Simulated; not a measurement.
# Si₂F+ (quintet): inputs that go wrong

2 inputs are run for Si₂F+ (quintet) as typed; the log has to tell whether the result can be used and what must change.

Method: the settings change from run to run; program: unnamed code, Gaussian basis.

31 further runs of the same task are left out: 10 for a known fault of the program, 10 that didn't finish, 11 set aside as unsound or not needed.

## 1. What is computed

The geometry is a PBE0/def2-TZVP stationary point (not a proven minimum) of the parent state, kept for this charge and spin.

3 atoms, charge 1, spin multiplicity 5.

Atoms are counted from 1 here; the program's logs count them from 0.

Bond lengths: F1–Si2 1.608 Å, Si2–Si3 2.332 Å. Angles: F1–Si2–Si3 112.2°.

## 2. Attempt 1

File in.yaml:

```yaml
crystal:
  periodic: [false, false, false]
  atoms:
    - {symbol: F, position_ang: [0.000000, -0.606197, 1.621189]}
    - {symbol: Si, position_ang: [0.000000, 0.594494, 0.550881]}
    - {symbol: Si, position_ang: [0.000000, -0.184433, -1.647532]}
basis:
  gaussian: {orbitals: cc-pVDZ, fitting: {mean_field: def2-universal-jkfit}}
total_charge: 1
magnetization: {spin_polarized: false, initial_magnetization: 4}
correlation: {method: fic_mrcisd_q, electrons: outside_noble_gas, active_space: {window: {electrons: 6, orbitals: 6}, places: [1, 2]}}
```

Command:

```console
> dft run in.yaml --threads 1 --pin off --events-out ev --progress --plain --max-ram 2393MiB
```

Output:

```text
Error: invalid value for `correlation.active_space`: name one of window, places and ras
```

Wall time 0.04 s (1 thread of AMD EPYC, shared host).

**Diagnosis.** The run was refused. The active space is defined twice. To mend it, keep one definition.

## 3. Attempt 2

File in.yaml:

```yaml
crystal:
  periodic: [false, false, false]
  atoms:
    - {symbol: F, position_ang: [0.000000, -0.606197, 1.621189]}
    - {symbol: Si, position_ang: [0.000000, 0.594494, 0.550881]}
    - {symbol: Si, position_ang: [0.000000, -0.184433, -1.647532]}
basis:
  gaussian: {orbitals: def2-TZVPP}
total_charge: 1
magnetization: {spin_polarized: false, initial_magnetization: 4}
correlation: {method: ccsdtq, electrons: all}
```

Launched as before.

Output:

```text
Functional definition: HF
  name "HF"
  cite "Fock, Z. Phys. 61, 126 (1930) doi:10.1007/BF01340294"
  parent pbe
  exchange = exact_x
  correlation = 0
1351 factors; integrals over basis functions are off by at most 1.2e-7 eV
mean field evaluation 1: about -18413.5328 eV, gradient 6.1e1 eV
mean field evaluation 2: about -18413.5425 eV, gradient 6.1e1 eV
mean field evaluation 4: about -18420.0822 eV, gradient 2.3e1 eV
mean field evaluation 8: about -18421.6456 eV, gradient 6.1e-1 eV
mean field evaluation 16: about -18421.6778 eV, gradient 4.5e-4 eV
mean field evaluation 32: about -18421.4378 eV, gradient 1.3e0 eV
mean field evaluation 64: about -18420.2183 eV, gradient 4.2e-4 eV
mean field evaluation 96: about -18413.4897 eV, gradient 2.4e-2 eV
mean field evaluation 128: about -18418.5967 eV, gradient 2.2e-1 eV
mean field evaluation 160: about -18416.9399 eV, gradient 5.2e-4 eV
mean field evaluation 192: about -18415.6500 eV, gradient 6.0e-1 eV
mean field evaluation 224: about -18413.8368 eV, gradient 6.8e0 eV
mean field evaluation 256: about -18412.8104 eV, gradient 1.2e1 eV
mean field -18421.67778062 eV, -676.9841717763 hartree, gradient 6.9e-6 eV, S^2 6.000000; 5 other end points of the search recorded, 0 dependent functions left out
mean field evaluation 288: about -18421.7370 eV, gradient 4.0e-3 eV
determinant -18421.67778062 eV, -676.9841717763 hartree, with singles and doubles -18440.82852818 eV, -677.6879487680 hartree
determinant -18420.21834060 eV, -676.9305383447 hartree, with singles and doubles -18439.09230959 eV, -677.6241439118 hartree
determinant -18418.59713368 eV, -676.8709600893 hartree, with singles and doubles -18437.98742450 eV, -677.5835401336 hartree
determinant -18418.55055318 eV, -676.8692482873 hartree, with singles and doubles -18438.01774450 eV, -677.5846543731 hartree
Error: SIGTERM received: run cancelled behind 304 evaluations of the mean field
```

Run time: 84 s. Hardware: 1 thread of AMD EPYC, shared host.

What is wrong: The run was cut at its time limit. The job is too large for the time given. Cure: a smaller basis or space, or a lower level; a longer limit helps only where the log shows it near its end.

## 4. How the runs ended

| attempt | level | ended | cause | time |
| --- | --- | --- | --- | --- |
| 1 | MRCISD+Q(6,6)/cc-pVDZ | refused | the active space is defined twice | 0.04 s |
| 2 | CCSDTQ on ROHF/def2-TZVPP | cut at its time limit | the job is too large for the time given | 84 s |

1 refused, 1 cut at its time limit.
